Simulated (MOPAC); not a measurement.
# C2HO (ethynyloxy radical) at PM6-ORG

Aim: a structure relaxation of C2HO (ethynyloxy radical). 

The results are computed with MOPAC 23.2.5.

11 further runs of the same task are left out: 11 set aside as unsound or not needed.

**Measured values to compare with.**

From Active Thermochemical Tables, for the gas at 298.15 K: heat of formation 42.5 kcal/mol.

How close the calculation comes is told below.

## 1. The structure to begin with

The species is C2HO (4 atoms), meant as a doublet with charge 0. As SMILES, `C#C[O]`. All atoms were displaced at random from a relaxed shape. The run starts from this shape.

Bond lengths: C1–C2 1.279 Å, C2–O3 1.178 Å, C1–H4 1.073 Å. Angles: C1–C2–O3 170.6°, C2–C1–H4 137.5°.

## 2. A geometry optimisation at PM6-ORG

File c2ho.mop:

```
pm6-org uhf cycles=300 gradients bonds doublet gnorm=0.05 disp ef aux(precision=6) t=10m threads=1
C2HO, PM6-ORG

C     -0.557133     0.215743    -0.413456
C      0.345863    -0.388281     0.261581
O      1.080100    -1.104732     0.840158
H     -0.788850     1.223022    -0.701827
```

The run is started by

```
$ mopac c2ho.mop
```

c2ho.out:

```text
MOPAC v23.2.5
PM6-ORG CALCULATION RESULTS
[...]
 *  GNORM      - EXIT WHEN GRADIENT NORM DROPS BELOW 0.050
[...]
           Empirical Formula: C2 H O  =     4 atoms
      MOLECULAR POINT GROUP   :   Cs
[...]
 CYCLE:     1 TIME:   0.008 TIME LEFT: 10.00M  GRAD.:   294.365 HEAT:  40.89053
[...]
 CYCLE:    49 TIME:   0.000 TIME LEFT: 10.00M  GRAD.:     0.082 HEAT:  30.94235
[...]
     SCF FIELD WAS ACHIEVED
[...]
     *    WARNING - An energy term is incorrect or missing!
     *    FINAL HEAT OF FORMATION     =     30.94235 KCAL/MOL
     *    SUM OF CONTRIBUTIONS TO HoF =     30.62232 KCAL/MOL
     *                     DIFFERENCE =      0.32003 KCAL/MOL
          TOTAL ENERGY            =       -547.68241 EV
          ELECTRONIC ENERGY       =      -1153.08827 EV
          CORE-CORE REPULSION     =        605.40586 EV
          COSMO AREA              =         75.24 SQUARE ANGSTROMS
          COSMO VOLUME            =         56.99 CUBIC ANGSTROMS
          GRADIENT NORM           =          0.08194          =       0.04097 PER ATOM
          IONIZATION POTENTIAL    =          9.358606 EV
          ALPHA SOMO LUMO (EV)    =        -10.418  1.147
          BETA  SOMO LUMO (EV)    =         -9.359 -1.453
          NO. OF ALPHA ELECTRONS  =          8
[...]
                             CARTESIAN COORDINATES
   1    C       -0.469736574     0.370697612    -0.377080983
   2    C        0.350591874    -0.430794647     0.270212928
   3    O        1.082410227    -1.146791243     0.847693439
   4    H       -1.116078395     1.002440140    -0.887217191
           Empirical Formula: C2 H O  =     4 atoms
      MOLECULAR POINT GROUP   :   C*v
[...]
              NET ATOMIC CHARGES AND DIPOLE CONTRIBUTIONS
  ATOM NO.   TYPE          CHARGE      No. of ELECS.   s-Pop       p-Pop
    1          C          -0.210973        4.2110     1.08989     3.12108
    2          C           0.424300        3.5757     1.02197     2.55373
    3          O          -0.341479        6.3415     1.91214     4.42934
    4          H           0.128152        0.8718     0.87185
 DIPOLE           X         Y         Z       TOTAL
 POINT-CHG.    -1.272     1.244    -1.004     2.043
 HYBRID         0.247    -0.241     0.195     0.396
 SUM           -1.025     1.003    -0.809     1.647
[...]
                    (S**2)  =    0.941664
[...]
 * JOB ENDED NORMALLY *
[...]
```

Run time: 0.14 s. Hardware: 1 thread of Arm Neoverse N1, shared host.

Step by step:

```csv
step,energy from the first frame kept (eV),largest force (eV/Å)
0,0.0000,9.0147
2,-0.2479,2.5563
4,-0.2956,1.2129
6,-0.3651,0.5588
8,-0.4186,0.6609
10,-0.4290,0.1119
12,-0.4299,0.1629
14,-0.4305,0.2898
16,-0.4313,0.0772
18,-0.4313,0.0336
20,-0.4314,0.0045
22,-0.4314,0.0056
24,-0.4314,0.0042
26,-0.4311,0.0523
28,-0.4312,0.0403
30,-0.4310,0.0426
32,-0.4311,0.0592
34,-0.4312,0.0281
36,-0.4314,0.0228
38,-0.4314,0.0036
40,-0.4314,0.0029
42,-0.4314,0.0028
44,-0.4314,0.0026
46,-0.4314,0.0024
48,-0.4314,0.0027
```

After the run. Bond lengths: C1–C2 1.317 Å, C2–O3 1.175 Å, C1–H4 1.038 Å. Angles: C1–C2–O3 180.0°, C2–C1–H4 180.0°.

## 3. Summary of results

At PM6-ORG:

| quantity | value |
| --- | --- |
| total energy at the end | -20.12696 Eh |
| dipole moment | 1.65 D |
| HOMO energy (over α and β) | -9.36 eV |
| LUMO energy (over α and β) | -1.45 eV |
| dispersion energy | -5.61 kJ/mol |
| heat of formation | 30.9 kcal/mol |
| ⟨S²⟩ | 0.942 |

What this shows: At the final geometry: Bond lengths: C1–C2 1.317 Å, C2–O3 1.175 Å, C1–H4 1.038 Å. Angles: C1–C2–O3 180.0°, C2–C1–H4 180.0°. ⟨S²⟩ is 0.94 where a pure doublet has 0.75: the reference is spin-contaminated. The optimisation took 48 steps and changed the energy by -0.431 eV. The measured heat of formation at 298 K is 42.5 kcal/mol (Active Thermochemical Tables); the method is off by -11.6 kcal/mol.
